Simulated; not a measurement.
With the unnamed program at the PBE level (PAW), Bi in the A7 (α-As type) structure (R-3m) relaxes to a = 4.583 Å, c = 12.166 Å.

Electronic character: no gap, with almost no states at the Fermi level (zero-gap or semimetallic).

Measured, for comparison: V (Å³/atom) 35.13 [static lattice; 0 K; as given in K. Lejaeghere, V. Van Speybroeck, G. Van Oost et al., Critical reviews in solid state and materials sciences (2013), arXiv:1204.2733] against 36.88. The calculation is for a static lattice.

Symmetry was held in the PBE relaxation. Axis ratios of metals converge slowly with the k-mesh, so a and c are less sure than the volume. Spin–orbit coupling is left out wherever it is not named.

Potentials: the earlier of the program's two PAW sets.
